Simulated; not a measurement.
# SiH₄O (singlet): one geometry, many settings at distance O1–H3 along a hydrogen transfer = 0.960 Å

Aim: run SiH₄O (singlet) at one geometry under a spread of methods and options, and see what each costs and gives.

The runs use an electronic-structure code, Gaussian basis; the settings change from run to run.

6 further runs of the same task are left out: 2 for a mislabelled method, 4 that didn't finish.

**1. The geometry**

The geometry derives from fragments relaxed apart (PBE0/def2-TZVP) and kept rigid, so it is no stationary point. A hydrogen atom is moved between rigid fragments.

6 atoms, charge 0, spin multiplicity 1.

Atoms are counted from 1 here; the program's logs count them from 0.

Bond lengths: O1–H2 0.960 Å, O1–H3 0.960 Å, Si4–H5 1.526 Å, Si4–H6 1.526 Å. Angles: H2–O1–H3 105.1°, H5–Si4–H6 91.2°.

As a file:

```xyz
6
H4OSi
O    -1.9542    0.0172    0.0000
H    -2.2035    0.9438    0.0000
H    -0.9947    0.0172    0.0000
Si    1.1048    0.0172    0.0000
H     1.7170   -0.8571    1.0900
H     1.7170   -0.8571   -1.0900
```

**2. CCSD on RHF/cc-pVDZ**

in.yaml reads:

```yaml
crystal:
  periodic: [false, false, false]
  atoms:
    - {symbol: O, position_ang: [-1.954210, 0.017219, 0.000000]}
    - {symbol: H, position_ang: [-2.203520, 0.943795, 0.000000]}
    - {symbol: H, position_ang: [-0.994681, 0.017219, 0.000000]}
    - {symbol: Si, position_ang: [1.104790, 0.017219, 0.000000]}
    - {symbol: H, position_ang: [1.716970, -0.857065, 1.090012]}
    - {symbol: H, position_ang: [1.716970, -0.857065, -1.090012]}
basis:
  gaussian: {orbitals: cc-pVDZ}
magnetization: {spin_polarized: false}
correlation: {method: ccsd, electrons: outside_noble_gas, diis_vectors: 12}
scf: {omitted_lower_state_checks: [cluster_reference]}
```

On the command line:

```
> dft run in.yaml --threads 1 --pin off --events-out ev --progress --plain --max-ram 2393MiB
```

The program printed, cut to the lines that bear on the results:

```text
Functional definition: HF
  name "HF"
  cite "Fock, Z. Phys. 61, 126 (1930) doi:10.1007/BF01340294"
  parent pbe
[...]
487 factors; integrals over basis functions are off by at most 1.4e-3 eV
[...]
mean field -9960.23086763 eV, -366.0317330984 hartree, gradient 2.1e-6 eV, S^2 0.000000; 0 other end points of the search recorded, 0 dependent functions left out; unrestricted orbitals would lower it
6 core orbitals not correlated: weight in the atoms' cores, before any rotation towards them, 1.000 or more for the frozen orbitals, at most 0.000 for the correlated occupied ones
reference -9960.23086763 eV, -366.0317330984 hartree; 7, 7 occupied and 39, 39 virtual orbitals, 487 factors
second order -8.06327890 eV of doubles, -0.00000000 eV of singles
cycle   1  -8.68938241 eV  change   -6.3e-1 eV  update   7.3e-2
[...]
cycle  11  -9.04836220 eV  change    8.4e-6 eV  update   1.6e-5
Total energy: -9969.27922983 eV, -366.3642542761 hartree
Checks for a lower state left out: cluster_reference
```

It took 0.45 s on 1 thread of Arm Neoverse V2, shared host.

From the report: correlation -9.0484 eV; T1 0.011; largest double amplitude 0.10.

**3. MP2 on UHF/6-31G***

Edit in.yaml of step 2 so:

```diff
@@ -10,5 +10,5 @@
 basis:
-  gaussian: {orbitals: cc-pVDZ}
-magnetization: {spin_polarized: false}
-correlation: {method: ccsd, electrons: outside_noble_gas, diis_vectors: 12}
-scf: {omitted_lower_state_checks: [cluster_reference]}
+  gaussian: {orbitals: "6-31G*"}
+magnetization: {spin_polarized: true, initial_magnetization: 0}
+hamiltonian: {pseudopotentials: {relativity: none}}
+correlation: {method: mp2, electrons: outside_noble_gas}
```

Launched as before.

The program printed:

```text
Functional definition: HF
  name "HF"
  cite "Fock, Z. Phys. 61, 126 (1930) doi:10.1007/BF01340294"
  parent pbe
  exchange = exact_x
  correlation = 0
418 factors; integrals over basis functions are off by at most 6.7e-4 eV
mean field evaluation 1: about -9957.0960 eV, gradient 2.2e1 eV
mean field evaluation 2: about -9957.1108 eV, gradient 2.2e1 eV
mean field evaluation 4: about -9959.2356 eV, gradient 1.5e0 eV
mean field evaluation 8: about -9959.2657 eV, gradient 7.2e-2 eV
mean field evaluation 16: about -9959.3141 eV, gradient 4.8e-1 eV
mean field evaluation 32: about -9959.3192 eV, gradient 4.0e-1 eV
mean field -9959.33594501 eV, -365.9988452989 hartree, gradient 3.0e-6 eV, S^2 0.339116; 3 other end points of the search recorded, 0 dependent functions left out
6 core orbitals not correlated: weight in the atoms' cores, before any rotation towards them, 1.000 or more for the frozen orbitals, at most 0.000 for the correlated occupied ones
reference -9959.33594501 eV, -365.9988452989 hartree; 7, 7 occupied and 29, 29 virtual orbitals, 418 factors
second order -6.87550886 eV of doubles, -0.00000000 eV of singles
Total energy: -9966.21145387 eV, -366.2515155891 hartree
```

Run time: 0.33 s. Hardware: 1 thread of Arm Neoverse V2, shared host.

From the report: ⟨S²⟩ of the determinant 0.339 (pure singlet: 0.00).

**4. MP2 on RHF/cc-pVDZ**

Edit in.yaml of step 3 so:

```diff
@@ -10,5 +10,5 @@
 basis:
-  gaussian: {orbitals: "6-31G*"}
-magnetization: {spin_polarized: true, initial_magnetization: 0}
-hamiltonian: {pseudopotentials: {relativity: none}}
-correlation: {method: mp2, electrons: outside_noble_gas}
+  gaussian: {orbitals: cc-pVDZ}
+magnetization: {spin_polarized: false}
+correlation: {method: mp2, electrons: valence}
+output: {forces: true}
```

Same command.

The program printed, cut to the lines that bear on the results:

```text
Functional definition: HF
  name "HF"
  cite "Fock, Z. Phys. 61, 126 (1930) doi:10.1007/BF01340294"
  parent pbe
[...]
487 factors; integrals over basis functions are off by at most 1.4e-3 eV
[...]
mean field -9960.23086763 eV, -366.0317330984 hartree, gradient 2.1e-6 eV, S^2 0.000000; 0 other end points of the search recorded, 0 dependent functions left out; unrestricted orbitals would lower it
[...]
6 core orbitals not correlated: weight in the atoms' cores, before any rotation towards them, 1.000 or more for the frozen orbitals, at most 0.000 for the correlated occupied ones
reference -9960.23086763 eV, -366.0317330984 hartree; 7, 7 occupied and 39, 39 virtual orbitals, 487 factors
second order -8.06327890 eV of doubles, -0.00000000 eV of singles
[...]
Total energy: -9968.29414653 eV, -366.3280531325 hartree
Atom 0 at    -1.954210     0.017219     0.000000 Å, force    -1.016966    -0.875894     0.000000 eV/Å
Atom 1 at    -2.203520     0.943795     0.000000 Å, force     0.292642     0.356364    -0.000000 eV/Å
Atom 2 at    -0.994681     0.017219     0.000000 Å, force    -0.057832     0.612603    -0.000000 eV/Å
Atom 3 at     1.104790     0.017219     0.000000 Å, force     0.874729    -0.318227    -0.000000 eV/Å
Atom 4 at     1.716970    -0.857065     1.090012 Å, force    -0.046287     0.112577     0.046993 eV/Å
Atom 5 at     1.716970    -0.857065    -1.090012 Å, force    -0.046287     0.112577    -0.046993 eV/Å
Dipole moment:     0.306255     0.302583     0.000000 e Å
```

Run time: 0.48 s. Hardware: 1 thread of Arm Neoverse V2, shared host.

**5. HF/6-31G**

Edit in.yaml of step 4 so:

```diff
@@ -10,5 +10,5 @@
 basis:
-  gaussian: {orbitals: cc-pVDZ}
-magnetization: {spin_polarized: false}
-correlation: {method: mp2, electrons: valence}
-output: {forces: true}
+  gaussian: {orbitals: 6-31G}
+magnetization: {spin_polarized: true, initial_magnetization: 0}
+hamiltonian: {xc: hf}
+output: {forces: true, orbitals: {seedname: orbitals}}
```

The command is unchanged.

The program printed, cut to the lines that bear on the results:

```text
Functional definition: HF
  name "HF"
  cite "Fock, Z. Phys. 61, 126 (1930) doi:10.1007/BF01340294"
  parent pbe
[...]
343 factors; integrals over basis functions are off by at most 3.1e-4 eV
[...]
mean field -9957.81810412 eV, -365.9430656751 hartree, gradient 3.0e-5 eV, S^2 0.248163; 2 other end points of the search recorded, 0 dependent functions left out
[...]
reference -9957.81810412 eV, -365.9430656751 hartree; 13, 13 occupied and 17, 17 virtual orbitals, 343 factors
Total energy: -9957.81810412 eV, -365.9430656751 hartree
Atom 0 at    -1.954210     0.017219     0.000000 Å, force     0.119167     0.607867    -0.000000 eV/Å
Atom 1 at    -2.203520     0.943795     0.000000 Å, force    -0.344168    -0.393113     0.000000 eV/Å
Atom 2 at    -0.994681     0.017219     0.000000 Å, force    -0.883598    -0.068416     0.000000 eV/Å
Atom 3 at     1.104790     0.017219     0.000000 Å, force     1.252321    -0.509057    -0.000000 eV/Å
Atom 4 at     1.716970    -0.857065     1.090012 Å, force    -0.071861     0.181359     0.280098 eV/Å
Atom 5 at     1.716970    -0.857065    -1.090012 Å, force    -0.071861     0.181359    -0.280098 eV/Å
Dipole moment:     0.439220     0.387460    -0.000000 e Å
```

It took 0.33 s on 1 thread of Arm Neoverse V2, shared host.

From the report: ⟨S²⟩ of the determinant 0.248 (pure singlet: 0.00).

**6. HF/def2-SVP**

Edit in.yaml of step 5 so:

```diff
@@ -10,5 +10,5 @@
 basis:
-  gaussian: {orbitals: 6-31G}
+  gaussian: {orbitals: def2-SVP, point_charges: [{charge: 0.50, position_ang: [6.404, 0.769, -0.418]}]}
 magnetization: {spin_polarized: true, initial_magnetization: 0}
 hamiltonian: {xc: hf}
-output: {forces: true, orbitals: {seedname: orbitals}}
+output: {orbitals: {seedname: orbitals}}
```

Same command.

The program printed:

```text
Functional definition: HF
  name "HF"
  cite "Fock, Z. Phys. 61, 126 (1930) doi:10.1007/BF01340294"
  parent pbe
  exchange = exact_x
  correlation = 0
505 factors; integrals over basis functions are off by at most 1.5e-3 eV
mean field evaluation 1: about -9953.4354 eV, gradient 2.3e1 eV
mean field evaluation 2: about -9953.4358 eV, gradient 2.3e1 eV
mean field evaluation 4: about -9955.7683 eV, gradient 1.5e0 eV
mean field evaluation 8: about -9955.8061 eV, gradient 7.4e-3 eV
mean field evaluation 16: about -9955.8956 eV, gradient 1.5e-1 eV
mean field evaluation 32: about -9955.8038 eV, gradient 2.4e0 eV
mean field -9955.89602365 eV, -365.8724305204 hartree, gradient 2.4e-5 eV, S^2 0.381253; 2 other end points of the search recorded, 0 dependent functions left out
reference -9955.89602365 eV, -365.8724305204 hartree; 13, 13 occupied and 39, 39 virtual orbitals, 505 factors
Total energy: -9955.89602365 eV, -365.8724305204 hartree
```

Wall time 0.57 s (1 thread of Arm Neoverse V2, shared host).

From the report: ⟨S²⟩ of the determinant 0.381 (pure singlet: 0.00).

**7. CCSD(T) on RHF/cc-pVDZ**

Edit in.yaml of step 6 so:

```diff
@@ -10,5 +10,5 @@
 basis:
-  gaussian: {orbitals: def2-SVP, point_charges: [{charge: 0.50, position_ang: [6.404, 0.769, -0.418]}]}
-magnetization: {spin_polarized: true, initial_magnetization: 0}
-hamiltonian: {xc: hf}
-output: {orbitals: {seedname: orbitals}}
+  gaussian: {orbitals: cc-pVDZ}
+magnetization: {spin_polarized: false}
+correlation: {method: ccsd_t, electrons: outside_noble_gas}
+scf: {lower_state_search: light}
```

Launched as before.

The program printed, cut to the lines that bear on the results:

```text
Functional definition: HF
  name "HF"
  cite "Fock, Z. Phys. 61, 126 (1930) doi:10.1007/BF01340294"
  parent pbe
[...]
487 factors; integrals over basis functions are off by at most 1.4e-3 eV
[...]
mean field -9960.23086763 eV, -366.0317330984 hartree, gradient 2.1e-6 eV, S^2 0.000000; 0 other end points of the search recorded, 0 dependent functions left out; unrestricted orbitals would lower it
6 core orbitals not correlated: weight in the atoms' cores, before any rotation towards them, 1.000 or more for the frozen orbitals, at most 0.000 for the correlated occupied ones
reference -9960.23086763 eV, -366.0317330984 hartree; 7, 7 occupied and 39, 39 virtual orbitals, 487 factors
second order -8.06327890 eV of doubles, -0.00000000 eV of singles
cycle   1  -8.68938241 eV  change   -6.3e-1 eV  update   7.3e-2
[...]
cycle  11  -9.04835260 eV  change    3.4e-6 eV  update   1.7e-5
perturbative correction -0.17246493 eV, -0.0063379694 hartree
Total energy: -9969.45168517 eV, -366.3705918928 hartree
```

Wall time 0.57 s (1 thread of Arm Neoverse V2, shared host).

From the report: correlation -9.2208 eV; T1 0.011; largest double amplitude 0.10.

**8. BCCD(T)/cc-pVDZ**

Edit in.yaml of step 7 so:

```diff
@@ -10,5 +10,7 @@
 basis:
-  gaussian: {orbitals: cc-pVDZ}
-magnetization: {spin_polarized: false}
-correlation: {method: ccsd_t, electrons: outside_noble_gas}
-scf: {lower_state_search: light}
+  gaussian: {orbitals: cc-pVDZ, point_charges: [{charge: 1.00, position_ang: [5.276, 0.265, -0.185]}]}
+magnetization: {spin_polarized: true, initial_magnetization: 0}
+hamiltonian: {xc: {name: r2SCAN}}
+correlation: {method: bccd_t, electrons: outside_noble_gas}
+scf: {omitted_lower_state_checks: [cluster_reference]}
+output: {forces: true}
```

Same command.

The program printed, cut to the lines that bear on the results:

```text
Functional definition: r2SCAN
  name "r2SCAN"
  cite "Furness, Kaplan, Ning, Perdew & Sun, J. Phys. Chem. Lett. 11, 8208 (2020) doi:10.1021/acs.jpclett.0c02405"
  cite "Furness, Kaplan, Ning, Perdew & Sun, J. Phys. Chem. Lett. 11, 9248 (2020) doi:10.1021/acs.jpclett.0c03077"
  parent r2scan
[...]
487 factors; integrals over basis functions are off by at most 1.4e-3 eV
[...]
mean field -9985.06221115 eV, -366.9442681416 hartree, gradient 2.8e-6 eV, S^2 0.279807; 4 other end points of the search recorded, 0 dependent functions left out
6 core orbitals not correlated: weight in the atoms' cores, before any rotation towards them, 1.000 or more for the frozen orbitals, at most 0.000 for the correlated occupied ones
reference -9959.75023585 eV, -366.0140702064 hartree; 7, 7 occupied and 39, 39 virtual orbitals, 487 factors
second order -8.20271056 eV of doubles, -0.26074844 eV of singles
cycle   1  -8.85962665 eV  change   -4.0e-1 eV  update   7.7e-2
[...]
cycle  23  -9.30731843 eV  change   -1.7e-8 eV  update   1.8e-7
perturbative correction -0.18581144 eV, -0.0068284444 hartree
[...]
Total energy: -9969.24336572 eV, -366.3629362943 hartree
Atom 0 at    -1.954210     0.017219     0.000000 Å, force    -0.804577    -0.913851    -0.002016 eV/Å
Atom 1 at    -2.203520     0.943795     0.000000 Å, force     0.186293     0.450831     0.001152 eV/Å
Atom 2 at    -0.994681     0.017219     0.000000 Å, force    -0.138587     0.522009     0.000813 eV/Å
Atom 3 at     1.104790     0.017219     0.000000 Å, force     0.362293     0.032558     0.033276 eV/Å
Atom 4 at     1.716970    -0.857065     1.090012 Å, force     0.142337    -0.008602     0.142215 eV/Å
Atom 5 at     1.716970    -0.857065    -1.090012 Å, force     0.181057    -0.014250    -0.165413 eV/Å
Dipole moment:     0.051865     0.311496     0.011400 e Å
Checks for a lower state left out: cluster_reference
```

Run time: 18 s. Hardware: 1 thread of Arm Neoverse V2, shared host; peak memory 0.27 GiB.

From the report: ⟨S²⟩ of the determinant 0.280 (pure singlet: 0.00); correlation -9.4931 eV; largest double amplitude 0.10.

**9. BCCD(T) on UHF/cc-pVDZ**

Edit in.yaml of step 8 so:

```diff
@@ -10,7 +10,7 @@
 basis:
-  gaussian: {orbitals: cc-pVDZ, point_charges: [{charge: 1.00, position_ang: [5.276, 0.265, -0.185]}]}
+  gaussian: {orbitals: cc-pVDZ}
 magnetization: {spin_polarized: true, initial_magnetization: 0}
-hamiltonian: {xc: {name: r2SCAN}}
 correlation: {method: bccd_t, electrons: outside_noble_gas}
-scf: {omitted_lower_state_checks: [cluster_reference]}
+accuracy: high
+scf: {lower_state_search: full}
 output: {forces: true}
```

Same command.

The program printed, cut to the lines that bear on the results:

```text
Functional definition: HF
  name "HF"
  cite "Fock, Z. Phys. 61, 126 (1930) doi:10.1007/BF01340294"
  parent pbe
[...]
1087 factors; integrals over basis functions are off by at most 7.6e-9 eV
[...]
mean field -9960.31054937 eV, -366.0346613484 hartree, gradient 1.9e-8 eV, S^2 0.360009; 7 other end points of the search recorded, 0 dependent functions left out
determinant -9960.31054937 eV, -366.0346613484 hartree, with singles and doubles -9969.22545706 eV, -366.3622781632 hartree
determinant -9958.69867924 eV, -365.9754262137 hartree, with singles and doubles -9967.55345649 eV, -366.3008332755 hartree
6 core orbitals not correlated: weight in the atoms' cores, before any rotation towards them, 1.000 or more for the frozen orbitals, at most 0.000 for the correlated occupied ones
reference -9960.31054937 eV, -366.0346613484 hartree; 7, 7 occupied and 39, 39 virtual orbitals, 1087 factors
second order -7.83660067 eV of doubles, -0.00000000 eV of singles
cycle   1  -8.97435109 eV  change   -5.9e-2 eV  update   2.8e-2
[...]
cycle  31  -8.96027590 eV  change  -3.9e-10 eV  update  9.0e-10
perturbative correction -0.18108024 eV, -0.0066545762 hartree
[...]
Total energy: -9969.45190551 eV, -366.3705999903 hartree
Atom 0 at    -1.954210     0.017219     0.000000 Å, force    -1.029989    -0.897099    -0.000000 eV/Å
Atom 1 at    -2.203520     0.943795     0.000000 Å, force     0.261436     0.409336     0.000000 eV/Å
Atom 2 at    -0.994681     0.017219     0.000000 Å, force    -0.052317     0.565238     0.000000 eV/Å
Atom 3 at     1.104790     0.017219     0.000000 Å, force     0.833047    -0.158451    -0.000000 eV/Å
Atom 4 at     1.716970    -0.857065     1.090012 Å, force    -0.006089     0.040488     0.123700 eV/Å
Atom 5 at     1.716970    -0.857065    -1.090012 Å, force    -0.006089     0.040488    -0.123700 eV/Å
Dipole moment:     0.290406     0.307325    -0.000000 e Å
```

Run time: 28 s. Hardware: 1 thread of Arm Neoverse V2, shared host; peak memory 0.47 GiB.

From the report: ⟨S²⟩ of the determinant 0.360 (pure singlet: 0.00); correlation -9.1414 eV; largest double amplitude 0.10.

**10. The runs in one table**

Where basis and cores are those of an earlier RCCSDT(Q)/cc-pVDZ run (-9969.4921 eV), and the state is the same kind, the miss against it is given.

```tsv
level	correlated	functions	energy (eV)	from RCCSDT(Q) (meV)	time
CCSD on RHF/cc-pVDZ	outside noble gas	52	-9969.2792	212.9	0.45 s
MP2 on UHF/6-31G*	outside noble gas	42	-9966.2115		0.33 s
MP2 on RHF/cc-pVDZ	valence	52	-9968.2941	1197.9	0.48 s
HF/6-31G		30	-9957.8181		0.33 s
HF/def2-SVP (beside a point charge)		52	-9955.8960		0.57 s
CCSD(T) on RHF/cc-pVDZ	outside noble gas	52	-9969.4517	40.4	0.57 s
BCCD(T)/cc-pVDZ (beside a point charge, on r2SCAN orbitals)	outside noble gas	52	-9969.2434		18 s
BCCD(T) on UHF/cc-pVDZ	outside noble gas	52	-9969.4519	40.2	28 s
```

**11. What came out**

```
quantity                         value
    runs                             8
quickest     MP2 on UHF/6-31G*, 0.33 s
 slowest  BCCD(T) on UHF/cc-pVDZ, 28 s
```

In words: Total energies in different bases, with other cores or another treatment of relativity can't be set against each other. BCCD(T) on UHF/cc-pVDZ took 85 times as long as MP2 on UHF/6-31G*; the jobs differ in more than the method. Among the correlated runs with a miss given, it spans +40 to +1198 meV.
